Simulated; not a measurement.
# LiSi+ (triplet): correlated methods under varied settings

What do other methods and options give for LiSi+ (triplet) at this geometry, and how long do they take?

Computed with an electronic-structure code, Gaussian basis. Level: the settings change from run to run.

28 further runs of the same task are left out: 14 for a known fault of the program, 5 that didn't finish, 9 set aside as unsound or not needed. Runs told in other sessions of the task aren't counted.

## 1. The geometry

The geometry is a PBE0/def2-TZVP stationary point (not a proven minimum) of the parent state, kept for this charge and spin.

2 atoms, charge 1, spin multiplicity 3.

Atoms are counted from 1 here; the program's logs count them from 0.

Bond lengths: Si1–Li2 2.442 Å.

## 2. HF (UHF)/aug-cc-pVDZ

in.yaml reads:

```yaml
crystal:
  periodic: [false, false, false]
  atoms:
    - {symbol: Si, position_ang: [0.000000, 0.000000, 0.000000]}
    - {symbol: Li, position_ang: [0.000000, 0.000000, 2.441500]}
basis:
  gaussian: {orbitals: aug-cc-pVDZ}
total_charge: 1
magnetization: {spin_polarized: true, initial_magnetization: 2}
hamiltonian: {xc: hf}
output: {forces: true, orbitals: {seedname: orbitals}}
```

The run is started by

```console
$ dft run in.yaml --threads 1 --pin off --events-out ev --progress --plain --max-ram 2393MiB
```

Log:

```text
Functional definition: HF
  name "HF"
  cite "Fock, Z. Phys. 61, 126 (1930) doi:10.1007/BF01340294"
  parent pbe
  exchange = exact_x
  correlation = 0
478 factors; integrals over basis functions are off by at most 4.2e-4 eV
mean field evaluation 1: about -8057.1672 eV, gradient 5.1e0 eV
mean field evaluation 2: about -8057.1738 eV, gradient 5.2e0 eV
mean field evaluation 4: about -8057.4784 eV, gradient 4.3e-1 eV
mean field evaluation 8: about -8057.4823 eV, gradient 1.1e-3 eV
mean field evaluation 16: about -8057.4339 eV, gradient 9.2e-1 eV
mean field evaluation 32: about -8056.5988 eV, gradient 1.6e-4 eV
mean field -8057.48232746 eV, -296.1070139764 hartree, gradient 2.2e-5 eV, S^2 2.012622; 4 other end points of the search recorded, 0 dependent functions left out
the calculation of the forces begins
reference -8057.48232746 eV, -296.1070139764 hartree; 9, 7 occupied and 41, 43 virtual orbitals, 478 factors
Total energy: -8057.48232746 eV, -296.1070139764 hartree
Atom 0 at     0.000000     0.000000     0.000000 Å, force    -0.000000    -0.000000    -0.973819 eV/Å
Atom 1 at     0.000000     0.000000     2.441500 Å, force     0.000000    -0.000000     0.973819 eV/Å
Dipole moment:    -0.000000     0.000000     1.375607 e Å
```

It took 0.6 s on 1 thread of AMD EPYC 7B13, shared host.

From the report: ⟨S²⟩ of the determinant 2.013 (pure triplet: 2.00).

## 3. HF (UHF)/6-31G

Edit in.yaml of step 2 so:

```diff
@@ -6,3 +6,3 @@
 basis:
-  gaussian: {orbitals: aug-cc-pVDZ}
+  gaussian: {orbitals: 6-31G}
 total_charge: 1
@@ -10,2 +10,3 @@
 hamiltonian: {xc: hf}
+scf: {lower_state_search: full}
 output: {forces: true, orbitals: {seedname: orbitals}}
```

Launched as before.

Log, shortened:

```text
Functional definition: HF
  name "HF"
  cite "Fock, Z. Phys. 61, 126 (1930) doi:10.1007/BF01340294"
  parent pbe
[...]
266 factors; integrals over basis functions are off by at most 5.5e-5 eV
[...]
mean field -8056.74531753 eV, -296.0799293612 hartree, gradient 2.5e-5 eV, S^2 2.001593; 6 other end points of the search recorded, 0 dependent functions left out
[...]
reference -8056.74531753 eV, -296.0799293612 hartree; 9, 7 occupied and 13, 15 virtual orbitals, 266 factors
Total energy: -8056.74531753 eV, -296.0799293612 hartree
Atom 0 at     0.000000     0.000000     0.000000 Å, force     0.000000    -0.000000    -1.074340 eV/Å
Atom 1 at     0.000000     0.000000     2.441500 Å, force    -0.000000     0.000000     1.074340 eV/Å
Dipole moment:     0.000000     0.000000     1.421725 e Å
```

It took 0.27 s on 1 thread of AMD EPYC 7B13, shared host.

From the report: ⟨S²⟩ of the determinant 2.002 (pure triplet: 2.00).

## 4. BCCD(T) on ROHF/6-31G

in.yaml reads:

```yaml
crystal:
  periodic: [false, false, false]
  atoms:
    - {symbol: Si, position_ang: [0.000000, 0.000000, 0.000000]}
    - {symbol: Li, position_ang: [0.000000, 0.000000, 2.441500]}
basis:
  gaussian: {orbitals: 6-31G, fitting: {mean_field: def2-universal-jkfit}}
total_charge: 1
magnetization: {spin_polarized: false, initial_magnetization: 2}
hamiltonian: {pseudopotentials: {relativity: scalar}}
correlation: {method: bccd_t, electrons: outside_noble_gas}
output: {forces: true}
```

Same command.

Log, shortened:

```text
Functional definition: HF
  name "HF"
  cite "Fock, Z. Phys. 61, 126 (1930) doi:10.1007/BF01340294"
  parent pbe
[...]
179 factors; integrals over basis functions are off by at most 4.1e-2 eV
[...]
mean field -8071.59130217 eV, -296.6255092336 hartree, gradient 1.0e-6 eV, S^2 2.000000; 9 other end points of the search recorded, 0 dependent functions left out
[...]
determinant -8071.59130217 eV, -296.6255092336 hartree, with singles and doubles -8072.30367862 eV, -296.6516885855 hartree
determinant -8070.68074292 eV, -296.5920467984 hartree, with singles and doubles -8071.43237894 eV, -296.6196689126 hartree
6 core orbitals not correlated: weight in the atoms' cores, before any rotation towards them, 1.000 or more for the frozen orbitals, at most 0.000 for the correlated occupied ones
reference -8071.59130217 eV, -296.6255092336 hartree; 3, 1 occupied and 13, 15 virtual orbitals, 179 factors
second order -0.44749408 eV of doubles, -0.00772906 eV of singles
cycle   1  -0.71322657 eV  change   -9.9e-3 eV  update   1.1e-2
[...]
cycle  10  -0.71605093 eV  change   -1.4e-8 eV  update   3.4e-7
perturbative correction -0.00558115 eV, -0.0002051034 hartree
[...]
Total energy: -8072.31293425 eV, -296.6520287233 hartree
Relativity: scalar
Atom 0 at     0.000000     0.000000     0.000000 Å, force    -0.000000    -0.000000    -1.109928 eV/Å
Atom 1 at     0.000000     0.000000     2.441500 Å, force     0.000000     0.000000     1.109928 eV/Å
Dipole moment:     0.000000    -0.000000     1.387517 e Å
```

It took 0.69 s on 1 thread of AMD EPYC 7B13, shared host.

From the report: correlation -0.7216 eV; largest double amplitude 0.09.

## 5. CASSCF(4,5)/def2-mTZVP

in.yaml reads:

```yaml
crystal:
  periodic: [false, false, false]
  atoms:
    - {symbol: Si, position_ang: [0.000000, 0.000000, 0.000000]}
    - {symbol: Li, position_ang: [0.000000, 0.000000, 2.441500]}
basis:
  gaussian: {orbitals: def2-mTZVP}
total_charge: 1
magnetization: {spin_polarized: false, initial_magnetization: 2}
correlation: {active_space: {window: {electrons: 4, orbitals: 5}}}
scf: {lower_state_search: off}
output: {forces: true}
```

The command is unchanged.

Log, shortened:

```text
Functional definition: HF
  name "HF"
  cite "Fock, Z. Phys. 61, 126 (1930) doi:10.1007/BF01340294"
  parent pbe
[...]
282 factors; integrals over basis functions are off by at most 1.7e-4 eV
[...]
mean field -8057.31648312 eV, -296.1009193095 hartree, gradient 2.3e-6 eV, S^2 2.000000; 0 other end points of the search recorded, 0 dependent functions left out
reference -8057.31648312 eV, -296.1009193095 hartree; 9, 7 occupied and 21, 23 virtual orbitals, 282 factors
state -8057.89026704 eV, -296.1220054795 hartree
[...]
Total energy: -8057.89026704 eV, -296.1220054795 hartree
Atom 0 at     0.000000     0.000000     0.000000 Å, force     0.000000    -0.000000    -0.950968 eV/Å
Atom 1 at     0.000000     0.000000     2.441500 Å, force     0.000000    -0.000000     0.950968 eV/Å
Dipole moment:    -0.000000    -0.000000     1.430030 e Å
Checks for a lower state left out: stability, starts, cluster_reference, orbital_swaps, neighbouring_geometries, increment
```

Run time: 0.24 s. Hardware: 1 thread of AMD EPYC 7B13, shared host.

From the report: 100 determinants; active occupations 1.96, 1.00, 1.00, 0.03, 0.01.

## 6. CASSCF(4,6)/6-31G*

in.yaml reads:

```yaml
crystal:
  periodic: [false, false, false]
  atoms:
    - {symbol: Si, position_ang: [0.000000, 0.000000, 0.000000]}
    - {symbol: Li, position_ang: [0.000000, 0.000000, 2.441500]}
basis:
  gaussian: {orbitals: "6-31G*"}
total_charge: 1
magnetization: {spin_polarized: false, initial_magnetization: 2}
correlation: {active_space: {window: {electrons: 4, orbitals: 6}}}
accuracy: high
```

Same command.

Log:

```text
Functional definition: HF
  name "HF"
  cite "Fock, Z. Phys. 61, 126 (1930) doi:10.1007/BF01340294"
  parent pbe
  exchange = exact_x
  correlation = 0
580 factors; integrals over basis functions are off by at most 3.6e-9 eV
mean field evaluation 1: about -8056.6737 eV, gradient 4.8e0 eV
mean field evaluation 2: about -8056.6904 eV, gradient 4.8e0 eV
mean field evaluation 4: about -8056.8481 eV, gradient 3.4e-1 eV
mean field evaluation 8: about -8056.8523 eV, gradient 4.7e-3 eV
mean field evaluation 16: about -8056.8493 eV, gradient 9.4e-1 eV
mean field evaluation 32: about -8055.9457 eV, gradient 1.2e-8 eV
mean field evaluation 64: about -8055.9457 eV, gradient 9.2e-9 eV
mean field -8056.85230007 eV, -296.0838608971 hartree, gradient 2.4e-8 eV, S^2 2.000000; 9 other end points of the search recorded, 0 dependent functions left out
reference -8056.85230007 eV, -296.0838608971 hartree; 9, 7 occupied and 25, 27 virtual orbitals, 580 factors
state -8057.76999852 eV, -296.1175856931 hartree
Total energy: -8057.76999852 eV, -296.1175856931 hartree
```

Run time: 2.7 s. Hardware: 1 thread of AMD EPYC 7B13, shared host.

From the report: 225 determinants; active occupations 1.95, 1.00, 1.00, 0.03, 0.01, 0.01.

## 7. MP2 on ROHF/aug-cc-pVDZ

in.yaml reads:

```yaml
crystal:
  periodic: [false, false, false]
  atoms:
    - {symbol: Si, position_ang: [0.000000, 0.000000, 0.000000]}
    - {symbol: Li, position_ang: [0.000000, 0.000000, 2.441500]}
basis:
  gaussian: {orbitals: aug-cc-pVDZ}
total_charge: 1
magnetization: {spin_polarized: false, initial_magnetization: 2}
correlation: {method: mp2, electrons: all}
```

Launched as before.

Log:

```text
Functional definition: HF
  name "HF"
  cite "Fock, Z. Phys. 61, 126 (1930) doi:10.1007/BF01340294"
  parent pbe
  exchange = exact_x
  correlation = 0
478 factors; integrals over basis functions are off by at most 4.2e-4 eV
mean field evaluation 1: about -8057.1944 eV, gradient 5.1e0 eV
mean field evaluation 2: about -8057.2016 eV, gradient 5.2e0 eV
mean field evaluation 4: about -8057.3762 eV, gradient 3.1e-1 eV
mean field evaluation 8: about -8057.3798 eV, gradient 2.1e-3 eV
mean field evaluation 16: about -8057.3798 eV, gradient 1.2e-2 eV
mean field evaluation 32: about -8056.5443 eV, gradient 5.6e-1 eV
mean field -8057.37981116 eV, -296.1032465718 hartree, gradient 1.0e-6 eV, S^2 2.000000; 9 other end points of the search recorded, 0 dependent functions left out
mean field evaluation 64: about -8057.4784 eV, gradient 4.3e-1 eV
mean field evaluation 96: about -8057.1938 eV, gradient 4.3e0 eV
reference -8057.37981116 eV, -296.1032465718 hartree; 9, 7 occupied and 41, 43 virtual orbitals, 478 factors
second order -1.49424203 eV of doubles, -0.06203526 eV of singles
Total energy: -8058.93608845 eV, -296.1604387074 hartree
```

Wall time 1.1 s (1 thread of AMD EPYC 7B13, shared host).

## 8. CCSDT on ROHF/def2-SVP

in.yaml reads:

```yaml
crystal:
  periodic: [false, false, false]
  atoms:
    - {symbol: Si, position_ang: [0.000000, 0.000000, 0.000000]}
    - {symbol: Li, position_ang: [0.000000, 0.000000, 2.441500]}
basis:
  gaussian: {orbitals: def2-SVP, fitting: {mean_field: def2-universal-jkfit}}
total_charge: 1
magnetization: {spin_polarized: false, initial_magnetization: 2}
correlation: {method: ccsdt, electrons: all}
scf: {lower_state_search: off}
```

Same command.

Log, shortened:

```text
Functional definition: HF
  name "HF"
  cite "Fock, Z. Phys. 61, 126 (1930) doi:10.1007/BF01340294"
  parent pbe
[...]
179 factors; integrals over basis functions are off by at most 4.4e-3 eV
[...]
mean field -8054.57644920 eV, -296.0002249203 hartree, gradient 1.3e-6 eV, S^2 2.000000; 0 other end points of the search recorded, 0 dependent functions left out
reference -8054.57644920 eV, -296.0002249203 hartree; 9, 7 occupied and 18, 20 virtual orbitals, 179 factors
second order -1.47136544 eV of doubles, -0.05298695 eV of singles
cycle   1  -1.85275964 eV  change   -3.3e-1 eV  update   5.5e-2
[...]
cycle  12  -2.05500947 eV  change   -1.1e-6 eV  update   7.2e-7
Total energy: -8056.63145867 eV, -296.0757451252 hartree
Checks for a lower state left out: stability, starts, cluster_reference, orbital_swaps, neighbouring_geometries, increment
```

Wall time 3.7 s (1 thread of AMD EPYC 7B13, shared host).

From the report: correlation -2.0550 eV; T1 0.013; largest double amplitude 0.10.

## 9. BCCD/aug-cc-pVDZ

in.yaml reads:

```yaml
crystal:
  periodic: [false, false, false]
  atoms:
    - {symbol: Si, position_ang: [0.000000, 0.000000, 0.000000]}
    - {symbol: Li, position_ang: [0.000000, 0.000000, 2.441500]}
basis:
  gaussian: {orbitals: aug-cc-pVDZ}
total_charge: 1
magnetization: {spin_polarized: false, initial_magnetization: 2}
hamiltonian: {xc: {name: B3LYP}}
correlation: {method: bccd, electrons: valence}
```

Launched as before.

Log, shortened:

```text
Functional definition: B3LYP
  name "B3LYP"
  cite "Stephens, Devlin, Chabalowski & Frisch, J. Phys. Chem. 98, 11623 (1994) doi:10.1021/j100096a001"
  cite "Becke, Phys. Rev. A 38, 3098 (1988) doi:10.1103/PhysRevA.38.3098"
  cite "Lee, Yang & Parr, Phys. Rev. B 37, 785 (1988) doi:10.1103/PhysRevB.37.785"
  cite "Vosko, Wilk & Nusair, Can. J. Phys. 58, 1200 (1980) doi:10.1139/p80-159"
[...]
478 factors; integrals over basis functions are off by at most 4.2e-4 eV
[...]
mean field -8073.55445889 eV, -296.6976539125 hartree, gradient 7.1e-6 eV, S^2 2.000000; 4 other end points of the search recorded, 0 dependent functions left out
[...]
5 core orbitals not correlated: weight in the atoms' cores, before any rotation towards them, 1.000 or more for the frozen orbitals, at most 0.000 for the correlated occupied ones
reference -8057.28563986 eV, -296.0997858404 hartree; 4, 2 occupied and 41, 43 virtual orbitals, 478 factors
second order -1.34760357 eV of doubles, -0.09961357 eV of singles
cycle   1  -1.80737040 eV  change   -3.6e-1 eV  update   5.5e-2
[...]
cycle  10  -1.95364922 eV  change   -5.5e-6 eV  update   2.3e-6
Total energy: -8059.23928908 eV, -296.1715811251 hartree
```

Run time: 3.1 s. Hardware: 1 thread of AMD EPYC 7B13, shared host.

From the report: correlation -1.9536 eV; largest double amplitude 0.09.

## 10. CCSD on UHF/STO-3G

in.yaml reads:

```yaml
crystal:
  periodic: [false, false, false]
  atoms:
    - {symbol: Si, position_ang: [0.000000, 0.000000, 0.000000]}
    - {symbol: Li, position_ang: [0.000000, 0.000000, 2.441500]}
basis:
  gaussian: {orbitals: STO-3G}
total_charge: 1
magnetization: {spin_polarized: true, initial_magnetization: 2}
hamiltonian: {pseudopotentials: {relativity: scalar}}
correlation: {method: ccsd, electrons: valence}
accuracy: high
```

Same command.

Log, shortened:

```text
Functional definition: HF
  name "HF"
  cite "Fock, Z. Phys. 61, 126 (1930) doi:10.1007/BF01340294"
  parent pbe
[...]
218 factors; integrals over basis functions are off by at most 6.4e-9 eV
[...]
mean field -7978.18627080 eV, -293.1929376430 hartree, gradient 2.2e-8 eV, S^2 2.002432; 5 other end points of the search recorded, 0 dependent functions left out
determinant -7978.18627080 eV, -293.1929376430 hartree, with singles and doubles -7978.82266325 eV, -293.2163246341 hartree
determinant -7976.54363885 eV, -293.1325720322 hartree, with singles and doubles -7977.24020894 eV, -293.1581705110 hartree
determinant -7974.71618559 eV, -293.0654143636 hartree, with singles and doubles -7975.50826693 eV, -293.0945228161 hartree
5 core orbitals not correlated: weight in the atoms' cores, before any rotation towards them, 1.000 or more for the frozen orbitals, at most 0.000 for the correlated occupied ones
reference -7978.18627080 eV, -293.1929376430 hartree; 4, 2 occupied and 5, 7 virtual orbitals, 218 factors
second order -0.37426164 eV of doubles, -0.00000000 eV of singles
cycle   1  -0.63635914 eV  change    3.3e-5 eV  update   1.6e-4
[...]
cycle  16  -0.63631161 eV  change   3.8e-11 eV  update  2.1e-10
Total energy: -7978.82258241 eV, -293.2163216633 hartree
Relativity: scalar
```

Wall time 0.42 s (1 thread of AMD EPYC 7B13, shared host).

From the report: ⟨S²⟩ of the determinant 2.002 (pure triplet: 2.00); correlation -0.6363 eV; T1 0.017; largest double amplitude 0.07.

## 11. The runs in one table

Where basis and cores are those of an earlier FCI/aug-cc-pVDZ run (-8059.2956 eV), and the records show the same count of frozen orbitals and kind of state, the miss against it is given; a blank cell means that this couldn't be shown.

| level | correlated | functions | energy (eV) | from FCI (meV) | time |
| --- | --- | --- | --- | --- | --- |
| HF (UHF)/aug-cc-pVDZ |  | 50 | -8057.4823 | 1813.3 | 0.6 s |
| HF (UHF)/6-31G |  | 22 | -8056.7453 |  | 0.27 s |
| BCCD(T) on ROHF/6-31G (relativity set) | outside noble gas | 22 | -8072.3129 |  | 0.69 s |
| CASSCF(4,5)/def2-mTZVP |  | 30 | -8057.8903 |  | 0.24 s |
| CASSCF(4,6)/6-31G* |  | 34 | -8057.7700 |  | 2.7 s |
| MP2 on ROHF/aug-cc-pVDZ | all | 50 | -8058.9361 |  | 1.1 s |
| CCSDT on ROHF/def2-SVP | all | 27 | -8056.6315 |  | 3.7 s |
| BCCD/aug-cc-pVDZ (on B3LYP orbitals) | valence | 50 | -8059.2393 |  | 3.1 s |
| CCSD on UHF/STO-3G (relativity set) | valence | 14 | -7978.8226 |  | 0.42 s |

## 12. What came out

| quantity | value |
| --- | --- |
| runs | 9 |
| quickest | CASSCF(4,5)/def2-mTZVP, 0.24 s |
| slowest | CCSDT on ROHF/def2-SVP, 3.7 s |

In words: Total energies in different bases, with other cores or another treatment of relativity can't be set against each other. CCSDT on ROHF/def2-SVP took 15 times as long as CASSCF(4,5)/def2-mTZVP; the jobs differ in more than the method. Hartree-Fock, CASSCF and CASCI lack dynamic correlation by design.
